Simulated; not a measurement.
# C₅H₁₀: one molecule under many settings, part 2 of 2

Gaussian basis; the settings change from run to run. Earlier steps stand in the parts before.

## (9) rPW86-PBE/pcseg-2

Set apart from the defaults: coordinates scaled by 0.92, D4 dispersion.

in.yaml reads:

```yaml
crystal:
  periodic: [false, false, false]
  atoms:
    - {symbol: C, position_ang: [-1.052530, 0.311533, 1.677607]}
    - {symbol: C, position_ang: [0.245737, 0.519766, 1.286003]}
    - {symbol: C, position_ang: [0.804670, 0.081987, 0.289155]}
    - {symbol: C, position_ang: [0.271836, -0.713876, -0.695693]}
    - {symbol: C, position_ang: [0.302895, -0.091384, -1.952880]}
    - {symbol: H, position_ang: [-1.085712, -0.144943, 2.575000]}
    - {symbol: H, position_ang: [-1.536442, 1.188256, 1.784971]}
    - {symbol: H, position_ang: [-1.571326, -0.249400, 1.028108]}
    - {symbol: H, position_ang: [0.787183, 1.098144, 1.897777]}
    - {symbol: H, position_ang: [1.763596, 0.337537, 0.150813]}
    - {symbol: H, position_ang: [-0.671062, -0.979828, -0.471782]}
    - {symbol: H, position_ang: [0.802383, -1.571109, -0.743294]}
    - {symbol: H, position_ang: [1.241306, 0.170608, -2.203000]}
    - {symbol: H, position_ang: [-0.047270, -0.701804, -2.670613]}
    - {symbol: H, position_ang: [-0.255254, 0.744521, -1.952164]}
basis:
  gaussian: {orbitals: pcseg-2}
hamiltonian: {xc: {name: rPW86-PBE}, dispersion: d4}
output: {forces: true}
```

Launch:

```bash
$ dft run in.yaml --threads 4 --pin off --events-out ev --progress --plain --max-ram 10444MiB
```

What it wrote, cut to the lines that bear on the results:

```text
Functional definition: rPW86-PBE
  name "rPW86-PBE"
  cite "Murray, Lee & Langreth, J. Chem. Theory Comput. 5, 2754 (2009) doi:10.1021/ct900365q"
  cite "Perdew, Burke & Ernzerhof, Phys. Rev. Lett. 77, 3865 (1996) doi:10.1103/PhysRevLett.77.3865"
  parent pbe
[...]
1320 factors; their error is unknown
[...]
mean field -5359.55457424 eV, -196.9599977666 hartree, gradient 2.8e-5 eV, S^2 0.000000; 0 other end points of the search recorded, 0 dependent functions left out
[...]
reference -5359.55471138 eV, -196.9600028065 hartree; 20, 20 occupied and 270, 270 virtual orbitals, 1320 factors
Total energy: -5359.87308058 eV, -196.9717026587 hartree
Atom 0 at    -1.052530     0.311533     1.677607 Å, force    -1.115629    -0.144962     0.366452 eV/Å
Atom 1 at     0.245737     0.519766     1.286003 Å, force    -1.128282     1.978505     3.724133 eV/Å
[...]
Atom 5 at    -1.085712    -0.144943     2.575000 Å, force    -0.301883    -1.703649     3.423897 eV/Å
Atom 6 at    -1.536442     1.188256     1.784971 Å, force    -1.976269     3.252092     0.493562 eV/Å
Atom 7 at    -1.571326    -0.249400     1.028108 Å, force    -2.151993    -2.142908    -2.376846 eV/Å
Atom 8 at     0.787183     1.098144     1.897777 Å, force     2.126462     2.331362     2.471750 eV/Å
Atom 9 at     1.763596     0.337537     0.150813 Å, force     3.821823     0.985247    -0.613353 eV/Å
Atom 10 at    -0.671062    -0.979828    -0.471782 Å, force    -3.571011    -1.191094     0.817530 eV/Å
Atom 11 at     0.802383    -1.571109    -0.743294 Å, force     1.903664    -3.350739    -0.168842 eV/Å
Atom 12 at     1.241306     0.170608    -2.203000 Å, force     3.533329     1.063792    -1.083316 eV/Å
Atom 13 at    -0.047270    -0.701804    -2.670613 Å, force    -1.321050    -2.205033    -2.880326 eV/Å
Atom 14 at    -0.255254     0.744521    -1.952164 Å, force    -2.105927     3.233619    -0.141052 eV/Å
Dipole moment:    -0.055511    -0.034655    -0.001985 e Å
```

Wall time 7 s (4 threads of Intel Xeon Platinum 8175M at 2.50GHz, shared host); peak memory 0.43 GiB.

Largest force 4.365 eV/Å, dipole 0.31 D.

## (10) wB97/pcseg-2

in.yaml reads:

```yaml
crystal:
  periodic: [false, false, false]
  atoms:
    - {symbol: C, position_ang: [-1.144054, 0.338622, 1.823486]}
    - {symbol: C, position_ang: [0.267105, 0.564963, 1.397829]}
    - {symbol: C, position_ang: [0.874641, 0.089116, 0.314299]}
    - {symbol: C, position_ang: [0.295474, -0.775953, -0.756188]}
    - {symbol: C, position_ang: [0.329233, -0.099331, -2.122695]}
    - {symbol: H, position_ang: [-1.180121, -0.157547, 2.798913]}
    - {symbol: H, position_ang: [-1.670045, 1.291583, 1.940186]}
    - {symbol: H, position_ang: [-1.707964, -0.271087, 1.117508]}
    - {symbol: H, position_ang: [0.855633, 1.193635, 2.062801]}
    - {symbol: H, position_ang: [1.916952, 0.366888, 0.163927]}
    - {symbol: H, position_ang: [-0.729416, -1.065030, -0.512806]}
    - {symbol: H, position_ang: [0.872155, -1.707727, -0.807928]}
    - {symbol: H, position_ang: [1.349246, 0.185443, -2.394565]}
    - {symbol: H, position_ang: [-0.051380, -0.762830, -2.902840]}
    - {symbol: H, position_ang: [-0.277450, 0.809262, -2.121917]}
basis:
  gaussian: {orbitals: pcseg-2}
hamiltonian: {xc: {name: wB97}}
```

The command is unchanged.

What it wrote, cut to the lines that bear on the results:

```text
Functional definition: wB97
  name "wB97"
  cite "Chai & Head-Gordon, J. Chem. Phys. 128, 084106 (2008) doi:10.1063/1.2834918"
  cite "Becke, J. Chem. Phys. 107, 8554 (1997) doi:10.1063/1.475007"
[...]
  # The coefficients of nought are those of the uniform gas.
[...]
      + integral(e_c_pw_opposite_spin*poly(b97_u_opposite, 1, cos1, cos2, cos3, cos4))
1320 factors; their error is unknown
495 factors; integrals over basis functions are off by at most 2.3e-5 eV
[...]
mean field -5348.74405340 eV, -196.5627184534 hartree, gradient 4.0e-5 eV, S^2 0.000000; 0 other end points of the search recorded, 0 dependent functions left out
reference -5348.74403857 eV, -196.5627179087 hartree; 20, 20 occupied and 270, 270 virtual orbitals, 1320 factors
Total energy: -5348.74403857 eV, -196.5627179087 hartree
```

It took 7 s on 4 threads of Intel Xeon Platinum 8175M at 2.50GHz, shared host; peak memory 0.6 GiB.

## (11) All runs side by side

```
              level  charge  multiplicity  geometry  functions  energy (eV)     time
revPBE0/aug-cc-pVTZ      -1             2   relaxed        460    -5347.164  5.5 min
   BCCD(T)/def2-SVP       0             1   relaxed        120    -5327.973    8.5 s
     RPA/cc-pVTZ-DK       0             1    shaken        290    -5342.868     15 s
  PBE0/x2c-TZVPPall       1             2    shaken        295    -5324.470     16 s
PBE0-DH/aug-pcseg-2       1             2   relaxed        460    -5334.348     16 s
      HSE06/pcseg-2       0             1    shaken        290    -5339.878    6.5 s
   revPBE/6-31++G**       0             1   relaxed        155    -5347.630    3.7 s
  rPW86-PBE/pcseg-2       0             1    scaled        290    -5359.873      7 s
       wB97/pcseg-2       0             1   relaxed        290    -5348.744      7 s
```

## (12) What came out

The summary covers parts 1 to 2.

| quantity | value |
| --- | --- |
| runs | 9 |
| quickest | revPBE/6-31++G**, 3.7 s |
| slowest | revPBE0/aug-cc-pVTZ, 5.5 min |
| spread of total energies, same state and geometry | 20.8 eV |

Run time spans a factor of 91, from revPBE/6-31++G** to revPBE0/aug-cc-pVTZ. The jobs differ in tasks and options as well as level. The totals spread over 21 eV; they can't be compared across methods or bases. At the PBE0-D4/def2-TZVP geometry and in the same state, runs without warnings or point charges leave forces up to 0.81 eV/Å (revPBE/6-31++G**), against 20.3 eV/Å where the atoms were moved.
